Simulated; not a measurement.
# AlNH (doublet): B3LYP, wB97M-V over a scan of the distance N2–H3, 6-31G

Aim: run AlNH (doublet) with these functionals over a scan of the distance N2–H3, and hold them against the top wave-function level at the same points.

Computed with an electronic-structure code, Gaussian basis. Level: 6-31G, all electrons in the functionals.

To be run: B3LYP, wB97M-V, at 0.828 Å; 0.936 Å; 1.016 Å; 1.110 Å; 1.243 Å; 1.371 Å; 1.635 Å; 1.866 Å; 2.195 Å; 2.755 Å; 3.394 Å.

18 further runs of the same task are left out: 1 for a mislabelled method, 1 for a known fault of the program, 15 that didn't finish, 1 set aside as unsound or not needed.

## Step 1: What is computed

The geometry derives from a PBE0/def2-TZVP stationary point (not a proven minimum). One bond is set to the value named and the two fragments are kept rigid.

3 atoms, charge 0, spin multiplicity 2.

Atoms are counted from 1 here; the program's logs count them from 0.

Bond lengths: Al1–N2 1.737 Å, N2–H3 1.016 Å. Angles: Al1–N2–H3 130.8°.

No dispersion term is added; wB97M-V holds VV10 nonlocal correlation. B3LYP takes the VWN-RPA correlation.

The geometry shown and the zero of energy belong to the point 1.016 Å. The yardstick, FCI, and other wave-function levels (R restricted, U unrestricted, valence and pair active spaces) come from earlier runs.

## Step 2: B3LYP, 0.828 Å

in.yaml reads:

```yaml
crystal:
  periodic: [false, false, false]
  atoms:
    - {symbol: Al, position_ang: [0.000000, 0.035852, 0.633310]}
    - {symbol: N, position_ang: [0.000000, -0.103485, -1.098520]}
    - {symbol: H, position_ang: [0.000000, 0.478347, -1.687634]}
basis:
  gaussian: {orbitals: 6-31G}
magnetization: {spin_polarized: true, initial_magnetization: 1}
hamiltonian: {xc: {name: B3LYP}}
```

Command:

```bash
> dft run in.yaml --threads 1 --pin off --events-out ev --progress --plain --max-ram 2393MiB
```

The program printed:

```text
Functional definition: B3LYP
  name "B3LYP"
  cite "Stephens, Devlin, Chabalowski & Frisch, J. Phys. Chem. 98, 11623 (1994) doi:10.1021/j100096a001"
  cite "Becke, Phys. Rev. A 38, 3098 (1988) doi:10.1103/PhysRevA.38.3098"
  cite "Lee, Yang & Parr, Phys. Rev. B 37, 785 (1988) doi:10.1103/PhysRevB.37.785"
  cite "Vosko, Wilk & Nusair, Can. J. Phys. 58, 1200 (1980) doi:10.1139/p80-159"
  parameter a0 = 0.2
  parameter ax = 0.72
  parameter ac = 0.81
  exchange = (1 - a0 - ax)*slater_x + ax*b88_x + a0*exact_x
  correlation = (1 - ac)*vwn_rpa_c + ac*lyp_c
302 factors; integrals over basis functions are off by at most 2.7e-4 eV
mean field evaluation 1: about -8082.4263 eV, gradient 5.6e1 eV
mean field evaluation 2: about -7966.6591 eV, gradient 1.0e2 eV
mean field evaluation 4: about -8097.5522 eV, gradient 1.5e1 eV
mean field evaluation 8: about -8099.1955 eV, gradient 2.5e-1 eV
mean field evaluation 16: about -8099.2400 eV, gradient 3.4e-4 eV
mean field evaluation 32: about -8099.2153 eV, gradient 1.4e0 eV
mean field -8099.24003337 eV, -297.6415813644 hartree, gradient 1.7e-5 eV, S^2 0.782889; 3 other end points of the search recorded, 0 dependent functions left out
reference -8099.24020803 eV, -297.6415877831 hartree; 11, 10 occupied and 13, 14 virtual orbitals, 302 factors
Total energy: -8099.24020803 eV, -297.6415877831 hartree
```

It took 1.2 s on 1 thread of Arm Neoverse V1, shared host.

From the report: ⟨S²⟩ of the determinant 0.783 (pure doublet: 0.75).

## Step 3: B3LYP, 0.936 Å

in.yaml reads:

```yaml
crystal:
  periodic: [false, false, false]
  atoms:
    - {symbol: Al, position_ang: [0.000000, 0.034030, 0.635154]}
    - {symbol: N, position_ang: [0.000000, -0.105307, -1.096676]}
    - {symbol: H, position_ang: [0.000000, 0.552417, -1.762631]}
basis:
  gaussian: {orbitals: 6-31G}
magnetization: {spin_polarized: true, initial_magnetization: 1}
hamiltonian: {xc: {name: B3LYP}}
```

Same command.

The program printed, cut to the lines that bear on the results:

```text
Functional definition: B3LYP
  name "B3LYP"
  cite "Stephens, Devlin, Chabalowski & Frisch, J. Phys. Chem. 98, 11623 (1994) doi:10.1021/j100096a001"
  cite "Becke, Phys. Rev. A 38, 3098 (1988) doi:10.1103/PhysRevA.38.3098"
  cite "Lee, Yang & Parr, Phys. Rev. B 37, 785 (1988) doi:10.1103/PhysRevB.37.785"
  cite "Vosko, Wilk & Nusair, Can. J. Phys. 58, 1200 (1980) doi:10.1139/p80-159"
[...]
302 factors; integrals over basis functions are off by at most 2.9e-4 eV
[...]
mean field -8100.34082729 eV, -297.6820347946 hartree, gradient 1.4e-5 eV, S^2 0.782206; 3 other end points of the search recorded, 0 dependent functions left out
reference -8100.34100149 eV, -297.6820411964 hartree; 11, 10 occupied and 13, 14 virtual orbitals, 302 factors
Total energy: -8100.34100149 eV, -297.6820411964 hartree
```

It took 1.3 s on 1 thread of Arm Neoverse V1, shared host.

From the report: ⟨S²⟩ of the determinant 0.782 (pure doublet: 0.75).

## Step 4: B3LYP, 1.016 Å

in.yaml reads:

```yaml
crystal:
  periodic: [false, false, false]
  atoms:
    - {symbol: Al, position_ang: [0.000000, 0.032676, 0.636525]}
    - {symbol: N, position_ang: [0.000000, -0.106661, -1.095305]}
    - {symbol: H, position_ang: [0.000000, 0.607486, -1.818390]}
basis:
  gaussian: {orbitals: 6-31G}
magnetization: {spin_polarized: true, initial_magnetization: 1}
hamiltonian: {xc: {name: B3LYP}}
```

Same command.

The program printed, cut to the lines that bear on the results:

```text
Functional definition: B3LYP
  name "B3LYP"
  cite "Stephens, Devlin, Chabalowski & Frisch, J. Phys. Chem. 98, 11623 (1994) doi:10.1021/j100096a001"
  cite "Becke, Phys. Rev. A 38, 3098 (1988) doi:10.1103/PhysRevA.38.3098"
  cite "Lee, Yang & Parr, Phys. Rev. B 37, 785 (1988) doi:10.1103/PhysRevB.37.785"
  cite "Vosko, Wilk & Nusair, Can. J. Phys. 58, 1200 (1980) doi:10.1139/p80-159"
[...]
302 factors; integrals over basis functions are off by at most 2.7e-4 eV
[...]
mean field -8100.54573090 eV, -297.6895648636 hartree, gradient 1.2e-5 eV, S^2 0.781701; 1 other end points of the search recorded, 0 dependent functions left out
reference -8100.54590472 eV, -297.6895712514 hartree; 11, 10 occupied and 13, 14 virtual orbitals, 302 factors
Total energy: -8100.54590472 eV, -297.6895712514 hartree
```

It took 1.2 s on 1 thread of Arm Neoverse V1, shared host.

From the report: ⟨S²⟩ of the determinant 0.782 (pure doublet: 0.75).

## Step 5: B3LYP, 1.110 Å

in.yaml reads:

```yaml
crystal:
  periodic: [false, false, false]
  atoms:
    - {symbol: Al, position_ang: [0.000000, 0.031096, 0.638125]}
    - {symbol: N, position_ang: [0.000000, -0.108241, -1.093705]}
    - {symbol: H, position_ang: [0.000000, 0.671751, -1.883459]}
basis:
  gaussian: {orbitals: 6-31G}
magnetization: {spin_polarized: true, initial_magnetization: 1}
hamiltonian: {xc: {name: B3LYP}}
```

Same command.

The program printed, cut to the lines that bear on the results:

```text
Functional definition: B3LYP
  name "B3LYP"
  cite "Stephens, Devlin, Chabalowski & Frisch, J. Phys. Chem. 98, 11623 (1994) doi:10.1021/j100096a001"
  cite "Becke, Phys. Rev. A 38, 3098 (1988) doi:10.1103/PhysRevA.38.3098"
  cite "Lee, Yang & Parr, Phys. Rev. B 37, 785 (1988) doi:10.1103/PhysRevB.37.785"
  cite "Vosko, Wilk & Nusair, Can. J. Phys. 58, 1200 (1980) doi:10.1139/p80-159"
[...]
302 factors; integrals over basis functions are off by at most 2.4e-4 eV
[...]
mean field -8100.42302425 eV, -297.6850554771 hartree, gradient 4.1e-6 eV, S^2 0.781104; 3 other end points of the search recorded, 0 dependent functions left out
reference -8100.42319827 eV, -297.6850618725 hartree; 11, 10 occupied and 13, 14 virtual orbitals, 302 factors
Total energy: -8100.42319827 eV, -297.6850618725 hartree
```

Wall time 1.4 s (1 thread of Arm Neoverse V1, shared host).

From the report: ⟨S²⟩ of the determinant 0.781 (pure doublet: 0.75).

From 1.016 Å: +11.8 kJ/mol.

## Step 6: B3LYP, 1.243 Å

in.yaml reads:

```yaml
crystal:
  periodic: [false, false, false]
  atoms:
    - {symbol: Al, position_ang: [0.000000, 0.028853, 0.640397]}
    - {symbol: N, position_ang: [0.000000, -0.110484, -1.091433]}
    - {symbol: H, position_ang: [0.000000, 0.762967, -1.975816]}
basis:
  gaussian: {orbitals: 6-31G}
magnetization: {spin_polarized: true, initial_magnetization: 1}
hamiltonian: {xc: {name: B3LYP}}
```

The command is unchanged.

The program printed, cut to the lines that bear on the results:

```text
Functional definition: B3LYP
  name "B3LYP"
  cite "Stephens, Devlin, Chabalowski & Frisch, J. Phys. Chem. 98, 11623 (1994) doi:10.1021/j100096a001"
  cite "Becke, Phys. Rev. A 38, 3098 (1988) doi:10.1103/PhysRevA.38.3098"
  cite "Lee, Yang & Parr, Phys. Rev. B 37, 785 (1988) doi:10.1103/PhysRevB.37.785"
  cite "Vosko, Wilk & Nusair, Can. J. Phys. 58, 1200 (1980) doi:10.1139/p80-159"
[...]
302 factors; integrals over basis functions are off by at most 2.2e-4 eV
[...]
mean field -8099.91144111 eV, -297.6662551437 hartree, gradient 9.4e-6 eV, S^2 0.780299; 1 other end points of the search recorded, 0 dependent functions left out
reference -8099.91161717 eV, -297.6662616137 hartree; 11, 10 occupied and 13, 14 virtual orbitals, 302 factors
Total energy: -8099.91161717 eV, -297.6662616137 hartree
```

Run time: 1.2 s. Hardware: 1 thread of Arm Neoverse V1, shared host.

From the report: ⟨S²⟩ of the determinant 0.780 (pure doublet: 0.75).

From 1.016 Å: +61.2 kJ/mol.

## Step 7: B3LYP, 1.371 Å

in.yaml reads:

```yaml
crystal:
  periodic: [false, false, false]
  atoms:
    - {symbol: Al, position_ang: [0.000000, 0.026694, 0.642582]}
    - {symbol: N, position_ang: [0.000000, -0.112643, -1.089248]}
    - {symbol: H, position_ang: [0.000000, 0.850753, -2.064701]}
basis:
  gaussian: {orbitals: 6-31G}
magnetization: {spin_polarized: true, initial_magnetization: 1}
hamiltonian: {xc: {name: B3LYP}}
```

Same command.

The program printed, cut to the lines that bear on the results:

```text
Functional definition: B3LYP
  name "B3LYP"
  cite "Stephens, Devlin, Chabalowski & Frisch, J. Phys. Chem. 98, 11623 (1994) doi:10.1021/j100096a001"
  cite "Becke, Phys. Rev. A 38, 3098 (1988) doi:10.1103/PhysRevA.38.3098"
  cite "Lee, Yang & Parr, Phys. Rev. B 37, 785 (1988) doi:10.1103/PhysRevB.37.785"
  cite "Vosko, Wilk & Nusair, Can. J. Phys. 58, 1200 (1980) doi:10.1139/p80-159"
[...]
302 factors; integrals over basis functions are off by at most 2.1e-4 eV
[...]
mean field -8099.27378293 eV, -297.6428216377 hartree, gradient 4.4e-6 eV, S^2 0.779854; 1 other end points of the search recorded, 0 dependent functions left out
reference -8099.27396240 eV, -297.6428282330 hartree; 11, 10 occupied and 13, 14 virtual orbitals, 302 factors
Total energy: -8099.27396240 eV, -297.6428282330 hartree
```

It took 1.3 s on 1 thread of Arm Neoverse V1, shared host.

From the report: ⟨S²⟩ of the determinant 0.780 (pure doublet: 0.75).

From 1.016 Å: +122.7 kJ/mol.

## Step 8: B3LYP, 1.635 Å

in.yaml reads:

```yaml
crystal:
  periodic: [false, false, false]
  atoms:
    - {symbol: Al, position_ang: [0.000000, 0.022242, 0.647090]}
    - {symbol: N, position_ang: [0.000000, -0.117095, -1.084740]}
    - {symbol: H, position_ang: [0.000000, 1.031812, -2.248026]}
basis:
  gaussian: {orbitals: 6-31G}
magnetization: {spin_polarized: true, initial_magnetization: 1}
hamiltonian: {xc: {name: B3LYP}}
```

The command is unchanged.

The program printed, cut to the lines that bear on the results:

```text
Functional definition: B3LYP
  name "B3LYP"
  cite "Stephens, Devlin, Chabalowski & Frisch, J. Phys. Chem. 98, 11623 (1994) doi:10.1021/j100096a001"
  cite "Becke, Phys. Rev. A 38, 3098 (1988) doi:10.1103/PhysRevA.38.3098"
  cite "Lee, Yang & Parr, Phys. Rev. B 37, 785 (1988) doi:10.1103/PhysRevB.37.785"
  cite "Vosko, Wilk & Nusair, Can. J. Phys. 58, 1200 (1980) doi:10.1139/p80-159"
[...]
302 factors; integrals over basis functions are off by at most 2.0e-4 eV
[...]
mean field -8097.95291886 eV, -297.5942807783 hartree, gradient 7.8e-6 eV, S^2 0.791121; 3 other end points of the search recorded, 0 dependent functions left out
reference -8097.95310797 eV, -297.5942877281 hartree; 11, 10 occupied and 13, 14 virtual orbitals, 302 factors
Total energy: -8097.95310797 eV, -297.5942877281 hartree
```

Run time: 1.6 s. Hardware: 1 thread of Arm Neoverse V1, shared host.

From the report: ⟨S²⟩ of the determinant 0.791 (pure doublet: 0.75).

From 1.016 Å: +250.2 kJ/mol.

## Step 9: B3LYP, 1.866 Å

in.yaml reads:

```yaml
crystal:
  periodic: [false, false, false]
  atoms:
    - {symbol: Al, position_ang: [0.000000, 0.018346, 0.651035]}
    - {symbol: N, position_ang: [0.000000, -0.120991, -1.080795]}
    - {symbol: H, position_ang: [0.000000, 1.190239, -2.408436]}
basis:
  gaussian: {orbitals: 6-31G}
magnetization: {spin_polarized: true, initial_magnetization: 1}
hamiltonian: {xc: {name: B3LYP}}
```

The command is unchanged.

The program printed, cut to the lines that bear on the results:

```text
Functional definition: B3LYP
  name "B3LYP"
  cite "Stephens, Devlin, Chabalowski & Frisch, J. Phys. Chem. 98, 11623 (1994) doi:10.1021/j100096a001"
  cite "Becke, Phys. Rev. A 38, 3098 (1988) doi:10.1103/PhysRevA.38.3098"
  cite "Lee, Yang & Parr, Phys. Rev. B 37, 785 (1988) doi:10.1103/PhysRevB.37.785"
  cite "Vosko, Wilk & Nusair, Can. J. Phys. 58, 1200 (1980) doi:10.1139/p80-159"
[...]
302 factors; integrals over basis functions are off by at most 2.0e-4 eV
[...]
mean field -8097.03471945 eV, -297.5605375724 hartree, gradient 8.9e-6 eV, S^2 0.999568; 4 other end points of the search recorded, 0 dependent functions left out
reference -8097.03491515 eV, -297.5605447645 hartree; 11, 10 occupied and 13, 14 virtual orbitals, 302 factors
Total energy: -8097.03491515 eV, -297.5605447645 hartree
```

Run time: 1.6 s. Hardware: 1 thread of Arm Neoverse V1, shared host.

From the report: ⟨S²⟩ of the determinant 1.000 (pure doublet: 0.75).

From 1.016 Å: +338.8 kJ/mol.

## Step 10: B3LYP, 2.195 Å

in.yaml reads:

```yaml
crystal:
  periodic: [false, false, false]
  atoms:
    - {symbol: Al, position_ang: [0.000000, 0.012797, 0.656653]}
    - {symbol: N, position_ang: [0.000000, -0.126540, -1.075177]}
    - {symbol: H, position_ang: [0.000000, 1.415877, -2.636898]}
basis:
  gaussian: {orbitals: 6-31G}
magnetization: {spin_polarized: true, initial_magnetization: 1}
hamiltonian: {xc: {name: B3LYP}}
```

Same command.

The program printed, cut to the lines that bear on the results:

```text
Functional definition: B3LYP
  name "B3LYP"
  cite "Stephens, Devlin, Chabalowski & Frisch, J. Phys. Chem. 98, 11623 (1994) doi:10.1021/j100096a001"
  cite "Becke, Phys. Rev. A 38, 3098 (1988) doi:10.1103/PhysRevA.38.3098"
  cite "Lee, Yang & Parr, Phys. Rev. B 37, 785 (1988) doi:10.1103/PhysRevB.37.785"
  cite "Vosko, Wilk & Nusair, Can. J. Phys. 58, 1200 (1980) doi:10.1139/p80-159"
[...]
303 factors; integrals over basis functions are off by at most 1.8e-4 eV
[...]
mean field -8096.34673555 eV, -297.5352546307 hartree, gradient 6.5e-7 eV, S^2 1.436044; 6 other end points of the search recorded, 0 dependent functions left out
reference -8096.34693676 eV, -297.5352620248 hartree; 11, 10 occupied and 13, 14 virtual orbitals, 303 factors
Total energy: -8096.34693676 eV, -297.5352620248 hartree
```

It took 3.2 s on 1 thread of Arm Neoverse V1, shared host.

From the report: ⟨S²⟩ of the determinant 1.436 (pure doublet: 0.75). The determinant is far from a pure spin state, so its energy mixes those of several spin states (harmless only where they are near-degenerate, as at dissociation).

From 1.016 Å: +405.1 kJ/mol.

## Step 11: B3LYP, 2.755 Å

in.yaml reads:

```yaml
crystal:
  periodic: [false, false, false]
  atoms:
    - {symbol: Al, position_ang: [0.000000, 0.003353, 0.666216]}
    - {symbol: N, position_ang: [0.000000, -0.135984, -1.065614]}
    - {symbol: H, position_ang: [0.000000, 1.799942, -3.025770]}
basis:
  gaussian: {orbitals: 6-31G}
magnetization: {spin_polarized: true, initial_magnetization: 1}
hamiltonian: {xc: {name: B3LYP}}
```

Launched as before.

The program printed, cut to the lines that bear on the results:

```text
Functional definition: B3LYP
  name "B3LYP"
  cite "Stephens, Devlin, Chabalowski & Frisch, J. Phys. Chem. 98, 11623 (1994) doi:10.1021/j100096a001"
  cite "Becke, Phys. Rev. A 38, 3098 (1988) doi:10.1103/PhysRevA.38.3098"
  cite "Lee, Yang & Parr, Phys. Rev. B 37, 785 (1988) doi:10.1103/PhysRevB.37.785"
  cite "Vosko, Wilk & Nusair, Can. J. Phys. 58, 1200 (1980) doi:10.1139/p80-159"
[...]
304 factors; integrals over basis functions are off by at most 2.1e-4 eV
[...]
mean field -8095.99473494 eV, -297.5223188467 hartree, gradient 2.8e-6 eV, S^2 1.705292; 6 other end points of the search recorded, 0 dependent functions left out
reference -8095.99494555 eV, -297.5223265867 hartree; 11, 10 occupied and 13, 14 virtual orbitals, 304 factors
Total energy: -8095.99494555 eV, -297.5223265867 hartree
```

It took 3.9 s on 1 thread of Arm Neoverse V1, shared host.

From the report: ⟨S²⟩ of the determinant 1.705 (pure doublet: 0.75). The determinant is far from a pure spin state, so its energy mixes those of several spin states (harmless only where they are near-degenerate, as at dissociation).

From 1.016 Å: +439.1 kJ/mol.

## Step 12: B3LYP, 3.394 Å

in.yaml reads:

```yaml
crystal:
  periodic: [false, false, false]
  atoms:
    - {symbol: Al, position_ang: [0.000000, -0.007424, 0.677128]}
    - {symbol: N, position_ang: [0.000000, -0.146761, -1.054702]}
    - {symbol: H, position_ang: [0.000000, 2.238188, -3.469501]}
basis:
  gaussian: {orbitals: 6-31G}
magnetization: {spin_polarized: true, initial_magnetization: 1}
hamiltonian: {xc: {name: B3LYP}}
```

Launched as before.

The program printed, cut to the lines that bear on the results:

```text
Functional definition: B3LYP
  name "B3LYP"
  cite "Stephens, Devlin, Chabalowski & Frisch, J. Phys. Chem. 98, 11623 (1994) doi:10.1021/j100096a001"
  cite "Becke, Phys. Rev. A 38, 3098 (1988) doi:10.1103/PhysRevA.38.3098"
  cite "Lee, Yang & Parr, Phys. Rev. B 37, 785 (1988) doi:10.1103/PhysRevB.37.785"
  cite "Vosko, Wilk & Nusair, Can. J. Phys. 58, 1200 (1980) doi:10.1139/p80-159"
[...]
304 factors; integrals over basis functions are off by at most 1.6e-4 eV
[...]
mean field -8095.91407509 eV, -297.5193546520 hartree, gradient 6.0e-6 eV, S^2 1.761380; 7 other end points of the search recorded, 0 dependent functions left out
reference -8095.91429939 eV, -297.5193628949 hartree; 11, 10 occupied and 13, 14 virtual orbitals, 304 factors
Total energy: -8095.91429939 eV, -297.5193628949 hartree
```

Wall time 3.9 s (1 thread of Arm Neoverse V1, shared host).

From the report: ⟨S²⟩ of the determinant 1.761 (pure doublet: 0.75). The determinant is far from a pure spin state, so its energy mixes those of several spin states (harmless only where they are near-degenerate, as at dissociation).

From 1.016 Å: +446.9 kJ/mol.

## Step 13: wB97M-V, 0.828 Å

in.yaml reads:

```yaml
crystal:
  periodic: [false, false, false]
  atoms:
    - {symbol: Al, position_ang: [0.000000, 0.035852, 0.633310]}
    - {symbol: N, position_ang: [0.000000, -0.103485, -1.098520]}
    - {symbol: H, position_ang: [0.000000, 0.478347, -1.687634]}
basis:
  gaussian: {orbitals: 6-31G}
magnetization: {spin_polarized: true, initial_magnetization: 1}
hamiltonian: {xc: {name: wB97M-V}}
output: {forces: true, orbitals: {seedname: orbitals}}
```

The command is unchanged.

The program printed, cut to the lines that bear on the results:

```text
Functional definition: wB97M-V
  name "wB97M-V"
  cite "Mardirossian & Head-Gordon, J. Chem. Phys. 144, 214110 (2016) doi:10.1063/1.4952647"
  cite "Becke, J. Chem. Phys. 107, 8554 (1997) doi:10.1063/1.475007"
  cite "Vydrov & Van Voorhis, J. Chem. Phys. 133, 244103 (2010) doi:10.1063/1.3521275"
  # Of w^i u^j: cxij and so on, Table III.
[...]
  gx(w, u) = 1 - cx + cx01*u + cx10*w
  gss(w, u) = css00 + css04*u^4 + css10*w + css20*w^2 + css43*w^4*u^3
  gos(w, u) = cos00 + cos10*w + (cos20 + cos21*u)*w^2 + (cos60 + cos61*u)*w^6
[...]
      + integral(e_c_pw_mod_opposite_spin*gos(b97_w_opposite, b97_u_opposite)) + vv10(b, c)
302 factors; integrals over basis functions are off by at most 2.7e-4 eV
121 factors; integrals over basis functions are off by at most 3.0e-6 eV
[...]
mean field -8097.61065559 eV, -297.5817028354 hartree, gradient 7.1e-6 eV, S^2 0.776670; 3 other end points of the search recorded, 0 dependent functions left out
[...]
reference -8097.61068919 eV, -297.5817040702 hartree; 11, 10 occupied and 13, 14 virtual orbitals, 302 factors
Total energy: -8097.61068919 eV, -297.5817040702 hartree
Atom 0 at     0.000000     0.035852     0.633310 Å, force     0.000000    -0.239926     1.511537 eV/Å
Atom 1 at     0.000000    -0.103485    -1.098520 Å, force    -0.000000   -10.881558    10.825262 eV/Å
Atom 2 at     0.000000     0.478347    -1.687634 Å, force     0.000000    11.121484   -12.336799 eV/Å
Dipole moment:     0.000000     0.115599     0.083773 e Å
```

It took 7.5 s on 1 thread of Arm Neoverse V1, shared host.

From the report: ⟨S²⟩ of the determinant 0.777 (pure doublet: 0.75).

## Step 14: wB97M-V, 0.936 Å

in.yaml reads:

```yaml
crystal:
  periodic: [false, false, false]
  atoms:
    - {symbol: Al, position_ang: [0.000000, 0.034030, 0.635154]}
    - {symbol: N, position_ang: [0.000000, -0.105307, -1.096676]}
    - {symbol: H, position_ang: [0.000000, 0.552417, -1.762631]}
basis:
  gaussian: {orbitals: 6-31G}
magnetization: {spin_polarized: true, initial_magnetization: 1}
hamiltonian: {xc: {name: wB97M-V}}
output: {forces: true, orbitals: {seedname: orbitals}}
```

Launched as before.

The program printed, cut to the lines that bear on the results:

```text
Functional definition: wB97M-V
  name "wB97M-V"
  cite "Mardirossian & Head-Gordon, J. Chem. Phys. 144, 214110 (2016) doi:10.1063/1.4952647"
  cite "Becke, J. Chem. Phys. 107, 8554 (1997) doi:10.1063/1.475007"
  cite "Vydrov & Van Voorhis, J. Chem. Phys. 133, 244103 (2010) doi:10.1063/1.3521275"
  # Of w^i u^j: cxij and so on, Table III.
[...]
  gx(w, u) = 1 - cx + cx01*u + cx10*w
  gss(w, u) = css00 + css04*u^4 + css10*w + css20*w^2 + css43*w^4*u^3
  gos(w, u) = cos00 + cos10*w + (cos20 + cos21*u)*w^2 + (cos60 + cos61*u)*w^6
[...]
      + integral(e_c_pw_mod_opposite_spin*gos(b97_w_opposite, b97_u_opposite)) + vv10(b, c)
302 factors; integrals over basis functions are off by at most 2.9e-4 eV
121 factors; integrals over basis functions are off by at most 3.9e-6 eV
[...]
mean field -8098.71435346 eV, -297.6222629840 hartree, gradient 1.0e-5 eV, S^2 0.775863; 3 other end points of the search recorded, 0 dependent functions left out
[...]
reference -8098.71438729 eV, -297.6222642270 hartree; 11, 10 occupied and 13, 14 virtual orbitals, 302 factors
Total energy: -8098.71438729 eV, -297.6222642270 hartree
Atom 0 at     0.000000     0.034030     0.635154 Å, force    -0.000000    -0.154929     1.599679 eV/Å
Atom 1 at     0.000000    -0.105307    -1.096676 Å, force     0.000000    -3.058023     2.400308 eV/Å
Atom 2 at     0.000000     0.552417    -1.762631 Å, force    -0.000000     3.212952    -3.999987 eV/Å
Dipole moment:     0.000000     0.125035     0.077817 e Å
```

Run time: 8.5 s. Hardware: 1 thread of Arm Neoverse V1, shared host.

From the report: ⟨S²⟩ of the determinant 0.776 (pure doublet: 0.75).

(Continued in part 2 of 2.)
